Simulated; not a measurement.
# MgNaH (singlet): correlated methods under varied settings at scale of all distances = 1.119

What do other methods and options give for MgNaH (singlet) at this geometry, and how long do they take?

Method: the settings change from run to run; program: unnamed code, Gaussian basis.

29 further runs of the same task are left out: 16 for a known fault of the program, 12 that didn't finish, 1 set aside as unsound or not needed.

## 1. The geometry

The geometry derives from a PBE0/def2-TZVP stationary point (not a proven minimum). All distances are scaled together.

3 atoms, charge 0, spin multiplicity 1.

Atoms are counted from 1 here; the program's logs count them from 0.

Bond lengths: Mg2–H3 1.955 Å.

Coordinates:

```xyz
3
charge 0, multiplicity 1
Na    0.0000    0.0000   -2.9018
Mg    0.0000    0.0000    0.4732
H     0.0000    0.0000    2.4286
```

## 2. MRCISD+Q(2,3)/def2-mTZVP

Input file in.yaml:

```yaml
crystal:
  periodic: [false, false, false]
  atoms:
    - {symbol: Na, position_ang: [0.000000, 0.000000, -2.901791]}
    - {symbol: Mg, position_ang: [0.000000, 0.000000, 0.473225]}
    - {symbol: H, position_ang: [0.000000, 0.000000, 2.428566]}
basis:
  gaussian: {orbitals: def2-mTZVP}
correlation: {method: fic_mrcisd_q, electrons: valence, active_space: {window: {electrons: 2, orbitals: 3}, states: [{multiplicity: 1, weights: [0.5, 1, 1, 1]}, {multiplicity: 3, weights: [1]}], root: 2}}
accuracy: high
```

On the command line:

```console
dft run in.yaml --threads 1 --pin off --events-out ev --progress --plain --max-ram 2393MiB
```

The log of the run, cut to the lines that bear on the results:

```text
Functional definition: HF
  name "HF"
  cite "Fock, Z. Phys. 61, 126 (1930) doi:10.1007/BF01340294"
  parent pbe
[...]
578 factors; integrals over basis functions are off by at most 3.8e-9 eV
[...]
mean field -9850.54622099 eV, -362.0008966814 hartree, gradient 4.7e-8 eV, S^2 0.000000; 0 other end points of the search recorded, 0 dependent functions left out; unrestricted orbitals would lower it
reference -9850.54622099 eV, -362.0008966814 hartree; 12, 12 occupied and 19, 19 virtual orbitals, 578 factors
state -9850.68411091 eV, -362.0059640425 hartree
state -9847.89569477 eV, -361.9034916394 hartree
state -9847.55880084 eV, -361.8911110157 hartree
state -9844.51792956 eV, -361.7793610576 hartree
contracted CI cycle   1: correlation 0.00000000 eV, 0.0000000000 hartree, residual 3.02e1 eV
contracted CI cycle   2: correlation -4.66145464 eV, -0.1713052984 hartree, residual 3.13e0 eV
contracted CI cycle   3: correlation -4.78330473 eV, -0.1757832067 hartree, residual 6.99e-1 eV
contracted CI cycle   4: correlation -4.79099471 eV, -0.1760658080 hartree, residual 2.04e-1 eV
contracted CI cycle   5: correlation -4.79159063 eV, -0.1760877076 hartree, residual 5.97e-2 eV
contracted CI cycle   6: correlation -4.79165181 eV, -0.1760899562 hartree, residual 1.76e-2 eV
contracted CI cycle   7: correlation -4.79165594 eV, -0.1760901078 hartree, residual 4.56e-3 eV
[...]
contracted CI cycle  21: correlation -5.25860578 eV, -0.1932501979 hartree, residual 3.21e-7 eV
contracted CI cycle  22: correlation -5.25860578 eV, -0.1932501979 hartree, residual 1.12e-7 eV
state -9844.51792956 eV, -361.7793610576 hartree; corrected -9850.62613454 eV, -362.0038334500 hartree
state -9849.47042914 eV, -361.9613620599 hartree
contracted CI cycle   1: correlation 0.00000000 eV, 0.0000000000 hartree, residual 3.02e1 eV
contracted CI cycle   2: correlation -4.58559384 eV, -0.1685174655 hartree, residual 3.17e0 eV
contracted CI cycle   3: correlation -4.70997852 eV, -0.1730885181 hartree, residual 7.53e-1 eV
contracted CI cycle   4: correlation -4.72032009 eV, -0.1734685636 hartree, residual 2.79e-1 eV
contracted CI cycle   5: correlation -4.72139764 eV, -0.1735081629 hartree, residual 8.78e-2 eV
contracted CI cycle   6: correlation -4.72151504 eV, -0.1735124775 hartree, residual 2.77e-2 eV
contracted CI cycle   7: correlation -4.72152516 eV, -0.1735128492 hartree, residual 7.29e-3 eV
contracted CI cycle   8: correlation -4.72152583 eV, -0.1735128738 hartree, residual 1.99e-3 eV
contracted CI cycle   9: correlation -4.72152587 eV, -0.1735128754 hartree, residual 4.44e-4 eV
contracted CI cycle  10: correlation -4.72152587 eV, -0.1735128755 hartree, residual 1.05e-4 eV
contracted CI cycle  11: correlation -4.72152587 eV, -0.1735128755 hartree, residual 2.96e-5 eV
contracted CI cycle  12: correlation -4.72152587 eV, -0.1735128755 hartree, residual 9.18e-6 eV
contracted CI cycle  13: correlation -4.72152587 eV, -0.1735128755 hartree, residual 2.60e-6 eV
state -9849.47042914 eV, -361.9613620599 hartree; corrected -9854.45803560 eV, -362.1446532169 hartree
Total energy: -9852.50659886 eV, -362.0729392394 hartree
```

It took 1.9 s on 1 thread of Arm Neoverse V2, shared host.

From the report: 5 determinants; active occupations (of the averaged states) 0.97, 0.75, 0.27.

## 3. CCSD on RHF/x2c-TZVPPall

Input file in.yaml:

```yaml
crystal:
  periodic: [false, false, false]
  atoms:
    - {symbol: Na, position_ang: [0.000000, 0.000000, -2.901791]}
    - {symbol: Mg, position_ang: [0.000000, 0.000000, 0.473225]}
    - {symbol: H, position_ang: [0.000000, 0.000000, 2.428566]}
basis:
  gaussian: {orbitals: x2c-TZVPPall}
magnetization: {spin_polarized: false}
correlation: {method: ccsd, electrons: outside_noble_gas}
scf: {omitted_lower_state_checks: [cluster_reference]}
output: {forces: true}
```

The command is unchanged.

The log of the run, cut to the lines that bear on the results:

```text
Functional definition: HF
  name "HF"
  cite "Fock, Z. Phys. 61, 126 (1930) doi:10.1007/BF01340294"
  parent pbe
[...]
643 factors; integrals over basis functions are off by at most 1.1e-3 eV
[...]
mean field -9864.81605791 eV, -362.5253035159 hartree, gradient 4.1e-6 eV, S^2 0.000000; 0 other end points of the search recorded, 0 dependent functions left out; unrestricted orbitals would lower it
10 core orbitals not correlated: weight in the atoms' cores, before any rotation towards them, 1.000 or more for the frozen orbitals, at most 0.000 for the correlated occupied ones
reference -9864.81605791 eV, -362.5253035159 hartree; 2, 2 occupied and 66, 66 virtual orbitals, 643 factors
second order -1.33631256 eV of doubles, -0.00000000 eV of singles
cycle   1  -1.63691901 eV  change   -3.0e-1 eV  update   7.1e-2
[...]
cycle  13  -1.82972295 eV  change   -1.9e-6 eV  update   2.2e-6
[...]
Total energy: -9866.64578086 eV, -362.5925445939 hartree
Relativity: scalar
Atom 0 at     0.000000     0.000000    -2.901791 Å, force     0.000000     0.000000     0.454326 eV/Å
Atom 1 at     0.000000     0.000000     0.473225 Å, force    -0.000000    -0.000000     0.702200 eV/Å
Atom 2 at     0.000000     0.000000     2.428566 Å, force     0.000000    -0.000000    -1.156526 eV/Å
Dipole moment:     0.000000     0.000000    -1.637474 e Å
Checks for a lower state left out: cluster_reference
```

Run time: 2.7 s. Hardware: 1 thread of Arm Neoverse V2, shared host.

From the report: correlation -1.8297 eV; T1 0.014; largest double amplitude 0.07.

## 4. CASSCF(16,9)/STO-3G

Input file in.yaml:

```yaml
crystal:
  periodic: [false, false, false]
  atoms:
    - {symbol: Na, position_ang: [0.000000, 0.000000, -2.901791]}
    - {symbol: Mg, position_ang: [0.000000, 0.000000, 0.473225]}
    - {symbol: H, position_ang: [0.000000, 0.000000, 2.428566]}
basis:
  gaussian: {orbitals: STO-3G}
correlation: {active_space: {window: {electrons: 16, orbitals: 9}}}
accuracy: high
scf: {lower_state_search: full}
```

Same command.

The log of the run:

```text
Functional definition: HF
  name "HF"
  cite "Fock, Z. Phys. 61, 126 (1930) doi:10.1007/BF01340294"
  parent pbe
  exchange = exact_x
  correlation = 0
294 factors; integrals over basis functions are off by at most 1.5e-8 eV
mean field evaluation 1: about -9717.5594 eV, gradient 1.8e1 eV
mean field evaluation 2: about -9717.5863 eV, gradient 1.8e1 eV
mean field evaluation 4: about -9720.4202 eV, gradient 2.0e0 eV
mean field evaluation 8: about -9720.4613 eV, gradient 6.9e-5 eV
mean field -9720.46130095 eV, -357.2203640447 hartree, gradient 9.7e-9 eV, S^2 0.000000; 0 other end points of the search recorded, 0 dependent functions left out
reference -9720.46130095 eV, -357.2203640447 hartree; 12, 12 occupied and 7, 7 virtual orbitals, 294 factors
state -9721.21278275 eV, -357.2479804915 hartree
Total energy: -9721.21278275 eV, -357.2479804915 hartree
```

It took 0.51 s on 1 thread of Arm Neoverse V2, shared host.

From the report: 81 determinants; active occupations 2.00, 2.00, 2.00, 2.00, 2.00, 2.00, 2.00, 1.81, 0.19.

## 5. CCSD(T) on RHF/def2-mTZVP

Input file in.yaml:

```yaml
crystal:
  periodic: [false, false, false]
  atoms:
    - {symbol: Na, position_ang: [0.000000, 0.000000, -2.901791]}
    - {symbol: Mg, position_ang: [0.000000, 0.000000, 0.473225]}
    - {symbol: H, position_ang: [0.000000, 0.000000, 2.428566]}
basis:
  gaussian: {orbitals: def2-mTZVP, point_charges: [{charge: -0.50, position_ang: [4.884, 0.057, -0.409]}]}
magnetization: {spin_polarized: false}
correlation: {method: ccsd_t, electrons: all}
scf: {omitted_lower_state_checks: [cluster_reference]}
output: {forces: true}
```

Same command.

The log of the run, cut to the lines that bear on the results:

```text
Functional definition: HF
  name "HF"
  cite "Fock, Z. Phys. 61, 126 (1930) doi:10.1007/BF01340294"
  parent pbe
[...]
343 factors; integrals over basis functions are off by at most 2.3e-4 eV
[...]
mean field -9850.56080000 eV, -362.0014324499 hartree, gradient 2.1e-6 eV, S^2 0.000000; 0 other end points of the search recorded, 0 dependent functions left out; unrestricted orbitals would lower it
reference -9850.56080000 eV, -362.0014324499 hartree; 12, 12 occupied and 19, 19 virtual orbitals, 343 factors
second order -4.77065056 eV of doubles, -0.00000000 eV of singles
cycle   1  -4.99399257 eV  change   -2.2e-1 eV  update   7.3e-2
[...]
cycle  12  -5.24742810 eV  change    3.4e-6 eV  update   2.2e-6
perturbative correction -0.09451284 eV, -0.0034732829 hartree
[...]
Total energy: -9855.90274094 eV, -362.1977451587 hartree
Atom 0 at     0.000000     0.000000    -2.901791 Å, force     0.006691     0.000078     0.435430 eV/Å
Atom 1 at     0.000000     0.000000     0.473225 Å, force     0.086769     0.001013     0.494198 eV/Å
Atom 2 at     0.000000     0.000000     2.428566 Å, force    -0.065790    -0.000768    -0.903662 eV/Å
Dipole moment:     0.255302     0.002980    -1.123864 e Å
Checks for a lower state left out: cluster_reference
```

Run time: 0.96 s. Hardware: 1 thread of Arm Neoverse V2, shared host.

From the report: correlation -5.3419 eV; T1 0.018; largest double amplitude 0.13.

## 6. CCSDT on UHF/def2-SVPD

Input file in.yaml:

```yaml
crystal:
  periodic: [false, false, false]
  atoms:
    - {symbol: Na, position_ang: [0.000000, 0.000000, -2.901791]}
    - {symbol: Mg, position_ang: [0.000000, 0.000000, 0.473225]}
    - {symbol: H, position_ang: [0.000000, 0.000000, 2.428566]}
basis:
  gaussian: {orbitals: def2-SVPD}
magnetization: {spin_polarized: true, initial_magnetization: 0}
correlation: {method: ccsdt, electrons: outside_noble_gas}
scf: {lower_state_search: off}
```

The command is unchanged.

The log of the run, cut to the lines that bear on the results:

```text
Functional definition: HF
  name "HF"
  cite "Fock, Z. Phys. 61, 126 (1930) doi:10.1007/BF01340294"
  parent pbe
[...]
675 factors; integrals over basis functions are off by at most 2.0e-7 eV
[...]
mean field -9847.27605484 eV, -361.8807202918 hartree, gradient 9.3e-7 eV, S^2 0.000000; 0 other end points of the search recorded, 0 dependent functions left out
10 core orbitals not correlated: weight in the atoms' cores, before any rotation towards them, 1.000 or more for the frozen orbitals, at most 0.000 for the correlated occupied ones
reference -9847.27605484 eV, -361.8807202918 hartree; 2, 2 occupied and 35, 35 virtual orbitals, 675 factors
second order -1.22410168 eV of doubles, -0.00000000 eV of singles
cycle   1  -1.54536045 eV  change   -3.2e-1 eV  update   7.4e-2
[...]
cycle  17  -1.77253140 eV  change    2.2e-7 eV  update   2.4e-7
Total energy: -9849.04858624 eV, -361.9458596193 hartree
Checks for a lower state left out: stability, starts, cluster_reference, orbital_swaps, neighbouring_geometries, increment
```

Wall time 2.4 s (1 thread of Arm Neoverse V2, shared host).

From the report: ⟨S²⟩ of the determinant 0.000 (pure singlet: 0.00); correlation -1.7725 eV; T1 0.016; largest double amplitude 0.07.

## 7. CISD/def2-TZVP

Input file in.yaml:

```yaml
crystal:
  periodic: [false, false, false]
  atoms:
    - {symbol: Na, position_ang: [0.000000, 0.000000, -2.901791]}
    - {symbol: Mg, position_ang: [0.000000, 0.000000, 0.473225]}
    - {symbol: H, position_ang: [0.000000, 0.000000, 2.428566]}
basis:
  gaussian: {orbitals: def2-TZVP}
correlation: {active_space: {ras: {orbitals: [2, 0, 58], electrons: 4, max_holes: 2, max_particles: 2}, fixed_orbitals: true}}
output: {forces: true}
```

Launched as before.

The log of the run, cut to the lines that bear on the results:

```text
Functional definition: HF
  name "HF"
  cite "Fock, Z. Phys. 61, 126 (1930) doi:10.1007/BF01340294"
  parent pbe
[...]
617 factors; integrals over basis functions are off by at most 1.5e-3 eV
[...]
mean field -9850.80904082 eV, -362.0105551320 hartree, gradient 3.8e-6 eV, S^2 0.000000; 0 other end points of the search recorded, 0 dependent functions left out
reference -9850.80904082 eV, -362.0105551320 hartree; 12, 12 occupied and 58, 58 virtual orbitals, 617 factors
state -9852.45194173 eV, -362.0709306268 hartree
[...]
Total energy: -9852.45194173 eV, -362.0709306268 hartree
Atom 0 at     0.000000     0.000000    -2.901791 Å, force     0.000000    -0.000000     0.458547 eV/Å
Atom 1 at     0.000000     0.000000     0.473225 Å, force    -0.000000     0.000000     0.717999 eV/Å
Atom 2 at     0.000000     0.000000     2.428566 Å, force    -0.000000    -0.000000    -1.176547 eV/Å
Dipole moment:     0.000000    -0.000000    -1.625364 e Å
```

Wall time 3.1 s (1 thread of Arm Neoverse V2, shared host); peak memory 0.42 GiB.

From the report: 5,297 determinants.

## 8. NEVPT2(2,6)/6-31G*

Input file in.yaml:

```yaml
crystal:
  periodic: [false, false, false]
  atoms:
    - {symbol: Na, position_ang: [0.000000, 0.000000, -2.901791]}
    - {symbol: Mg, position_ang: [0.000000, 0.000000, 0.473225]}
    - {symbol: H, position_ang: [0.000000, 0.000000, 2.428566]}
basis:
  gaussian: {orbitals: "6-31G*"}
hamiltonian: {pseudopotentials: {relativity: none}}
correlation: {method: sc_nevpt2, electrons: outside_noble_gas, active_space: {window: {electrons: 2, orbitals: 6}}}
output: {forces: true}
```

The command is unchanged.

The log of the run, cut to the lines that bear on the results:

```text
Functional definition: HF
  name "HF"
  cite "Fock, Z. Phys. 61, 126 (1930) doi:10.1007/BF01340294"
  parent pbe
[...]
328 factors; integrals over basis functions are off by at most 9.5e-4 eV
[...]
mean field -9850.16979435 eV, -361.9870632575 hartree, gradient 3.3e-6 eV, S^2 0.000000; 0 other end points of the search recorded, 0 dependent functions left out; unrestricted orbitals would lower it
reference -9850.16979435 eV, -361.9870632575 hartree; 12, 12 occupied and 28, 28 virtual orbitals, 328 factors
state -9850.89278946 eV, -362.0136328378 hartree
state -9850.89278946 eV, -362.0136328378 hartree; corrected -9851.39203795 eV, -362.0319798814 hartree
[...]
Total energy: -9851.39203795 eV, -362.0319798814 hartree
Atom 0 at     0.000000     0.000000    -2.901791 Å, force    -0.000000    -0.000000     0.501987 eV/Å
Atom 1 at     0.000000     0.000000     0.473225 Å, force    -0.000000    -0.000000     0.646966 eV/Å
Atom 2 at     0.000000     0.000000     2.428566 Å, force     0.000000    -0.000000    -1.148952 eV/Å
Dipole moment:     0.000000    -0.000000    -1.563929 e Å
```

Wall time 1.7 s (1 thread of Arm Neoverse V2, shared host).

From the report: 18 determinants; active occupations 1.87, 0.04, 0.04, 0.04, 0.01, 0.00.

## 9. NEVPT2(2,7)/def2-SVP

Input file in.yaml:

```yaml
crystal:
  periodic: [false, false, false]
  atoms:
    - {symbol: Na, position_ang: [0.000000, 0.000000, -2.901791]}
    - {symbol: Mg, position_ang: [0.000000, 0.000000, 0.473225]}
    - {symbol: H, position_ang: [0.000000, 0.000000, 2.428566]}
basis:
  gaussian: {orbitals: def2-SVP}
correlation: {method: sc_nevpt2, electrons: all, active_space: {window: {electrons: 2, orbitals: 7}}}
output: {forces: true}
```

Launched as before.

The log of the run, cut to the lines that bear on the results:

```text
Functional definition: HF
  name "HF"
  cite "Fock, Z. Phys. 61, 126 (1930) doi:10.1007/BF01340294"
  parent pbe
[...]
330 factors; integrals over basis functions are off by at most 5.4e-4 eV
[...]
mean field -9847.25870700 eV, -361.8800827707 hartree, gradient 5.6e-7 eV, S^2 0.000000; 0 other end points of the search recorded, 0 dependent functions left out; unrestricted orbitals would lower it
reference -9847.25870700 eV, -361.8800827707 hartree; 12, 12 occupied and 26, 26 virtual orbitals, 330 factors
state -9847.99094396 eV, -361.9069919827 hartree
state -9847.99094396 eV, -361.9069919827 hartree; corrected -9848.86128937 eV, -361.9389765866 hartree
[...]
Total energy: -9848.86128937 eV, -361.9389765866 hartree
Atom 0 at     0.000000     0.000000    -2.901791 Å, force     0.000000     0.000000     0.430405 eV/Å
Atom 1 at     0.000000     0.000000     0.473225 Å, force    -0.000000    -0.000000     0.830100 eV/Å
Atom 2 at     0.000000     0.000000     2.428566 Å, force     0.000000     0.000000    -1.260504 eV/Å
Dipole moment:     0.000000     0.000000    -1.662037 e Å
```

Wall time 2.7 s (1 thread of Arm Neoverse V2, shared host).

From the report: 21 determinants; active occupations 1.86, 0.04, 0.04, 0.04, 0.01, 0.00, 0.00.

## 10. CISD/cc-pVTZ

Input file in.yaml:

```yaml
crystal:
  periodic: [false, false, false]
  atoms:
    - {symbol: Na, position_ang: [0.000000, 0.000000, -2.901791]}
    - {symbol: Mg, position_ang: [0.000000, 0.000000, 0.473225]}
    - {symbol: H, position_ang: [0.000000, 0.000000, 2.428566]}
basis:
  gaussian: {orbitals: cc-pVTZ}
correlation: {active_space: {ras: {orbitals: [2, 0, 70], electrons: 4, max_holes: 2, max_particles: 2}, fixed_orbitals: true}}
```

The command is unchanged.

The log of the run:

```text
Functional definition: HF
  name "HF"
  cite "Fock, Z. Phys. 61, 126 (1930) doi:10.1007/BF01340294"
  parent pbe
  exchange = exact_x
  correlation = 0
466 factors; integrals over basis functions are off by at most 1.2e-3 eV
mean field evaluation 1: about -9850.4531 eV, gradient 8.0e0 eV
mean field evaluation 2: about -9850.4641 eV, gradient 8.0e0 eV
mean field evaluation 4: about -9851.1534 eV, gradient 6.9e-1 eV
mean field evaluation 8: about -9851.1597 eV, gradient 3.3e-4 eV
mean field -9851.15972933 eV, -362.0234426969 hartree, gradient 4.6e-6 eV, S^2 0.000000; 0 other end points of the search recorded, 0 dependent functions left out
reference -9851.15972933 eV, -362.0234426969 hartree; 12, 12 occupied and 70, 70 virtual orbitals, 466 factors
state -9852.99051011 eV, -362.0907226497 hartree
Total energy: -9852.99051011 eV, -362.0907226497 hartree
```

Run time: 1.6 s. Hardware: 1 thread of Arm Neoverse V2, shared host.

From the report: 7,387 determinants.

## 11. The runs in one table

Where basis and cores are those of an earlier FCI/cc-pVTZ run (-9853.1034 eV), and the state is the same kind, the miss against it is given.

| level | correlated | functions | energy (eV) | from FCI (meV) | time |
| --- | --- | --- | --- | --- | --- |
| MRCISD+Q(2,3)/def2-mTZVP (excited root 2 of an average) | valence | 31 | -9852.5066 |  | 1.9 s |
| CCSD on RHF/x2c-TZVPPall | outside noble gas | 78 | -9866.6458 |  | 2.7 s |
| CASSCF(16,9)/STO-3G |  | 19 | -9721.2128 |  | 0.51 s |
| CCSD(T) on RHF/def2-mTZVP (beside a point charge) | all | 31 | -9855.9027 |  | 0.96 s |
| CCSDT on UHF/def2-SVPD | outside noble gas | 47 | -9849.0486 |  | 2.4 s |
| CISD/def2-TZVP | outside noble gas | 70 | -9852.4519 |  | 3.1 s |
| NEVPT2(2,6)/6-31G* | outside noble gas | 40 | -9851.3920 |  | 1.7 s |
| NEVPT2(2,7)/def2-SVP | all | 38 | -9848.8613 |  | 2.7 s |
| CISD/cc-pVTZ | outside noble gas | 82 | -9852.9905 | 112.9 | 1.6 s |

## 12. Summary of results

| quantity | value |
| --- | --- |
| runs | 9 |
| quickest | CASSCF(16,9)/STO-3G, 0.51 s |
| slowest | CISD/def2-TZVP, 3.1 s |

In words: Total energies in different bases, with other cores or another treatment of relativity can't be set against each other. CISD/def2-TZVP took 6 times as long as CASSCF(16,9)/STO-3G; the jobs differ in more than the method.
